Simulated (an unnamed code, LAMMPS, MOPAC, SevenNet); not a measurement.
# Elastic constant C44 of rock-salt PbS: levels of theory against measurement

Reference value: 17.1 GPa (measured, temperature not stated, not corrected to a static lattice; as tabulated in Oses et al. (2018), arXiv:1811.08464).

What do ionic model fan2014, PM7 semi-empirical Hartree-Fock (MOPAC), SevenNet-l3i5, LDA, PBE, PBE+SOC, PBEsol, r²SCAN, B3LYP (VWN-RPA form), HSE06, PBE0, Hartree–Fock give, and how far is each from the reference?


```json
[
 {"level (code)": "ionic model fan2014 (rigid ions, LAMMPS)", "value (GPa)": "16.2", "cell (Å³/atom)": "26.19", "difference (%)": "-5.3"},
 {"level (code)": "PM7 semi-empirical Hartree-Fock (MOPAC)", "value (GPa)": "123", "cell (Å³/atom)": "27.62", "difference (%)": "+619"},
 {"level (code)": "SevenNet-l3i5", "value (GPa)": "15.9", "cell (Å³/atom)": "27.12", "difference (%)": "-7.0"},
 {"level (code)": "LDA (unnamed code)", "value (GPa)": "20.4", "cell (Å³/atom)": "24.97", "difference (%)": "+19.3"},
 {"level (code)": "PBE (unnamed code)", "value (GPa)": "20.1", "cell (Å³/atom)": "27.12", "difference (%)": "+17.5"},
 {"level (code)": "PBE+SOC (unnamed code)", "value (GPa)": "19.3", "cell (Å³/atom)": "26.97", "difference (%)": "+12.9"},
 {"level (code)": "PBEsol (unnamed code)", "value (GPa)": "19.9", "cell (Å³/atom)": "25.71", "difference (%)": "+16.4"},
 {"level (code)": "r²SCAN (unnamed code)", "value (GPa)": "20.6", "cell (Å³/atom)": "26.66", "difference (%)": "+20"},
 {"level (code)": "B3LYP (VWN-RPA form) (unnamed code)", "value (GPa)": "22.6", "cell (Å³/atom)": "28.08", "difference (%)": "+32"},
 {"level (code)": "HSE06 (unnamed code)", "value (GPa)": "21.8", "cell (Å³/atom)": "26.58", "difference (%)": "+27"},
 {"level (code)": "PBE0 (unnamed code)", "value (GPa)": "21.8", "cell (Å³/atom)": "26.60", "difference (%)": "+27"},
 {"level (code)": "Hartree–Fock (unnamed code)", "value (GPa)": "25.0", "cell (Å³/atom)": "29.56", "difference (%)": "+46"}
]
```

The reference's temperature isn't stated, so close values are not ranked against it. Off by more than 25 %, or 35 % on the side where a correction would as a rule narrow the miss (bounds picked here): PM7 semi-empirical Hartree-Fock (MOPAC) (+619 %), Hartree–Fock (+46 %).

The reference isn't brought to a static lattice, while the calculations are for one, so the differences are not the levels' errors alone. A static lattice is as a rule stiffer than a warm one, by over a tenth in soft solids.  Density-functional levels without +SOC have no spin–orbit coupling. PM7 semi-empirical Hartree-Fock (MOPAC): the method was fitted mainly to molecules. PM7 semi-empirical Hartree-Fock (MOPAC): the run uses a supercell at the zone centre in place of a k mesh. LDA, PBE+SOC: the solid has no gap at this level, which affects its response. Each level is taken at its own relaxed cell. Cutoffs and k meshes differ between the levels. The unnamed code's density-functional and Hartree–Fock values are scalar-relativistic unless marked +SOC, with PAW data made under PBE.

Empirical potentials (ionic model fan2014) are fitted to chosen data: where that held the value shown, agreement is built in, and what lay outside the fit can be far off. Machine-learned potentials (SevenNet-l3i5) are trained on DFT data: a solid inside that data is no test of them.

Differences are worked out from the printed values.

The unnamed code is a first-principles code.
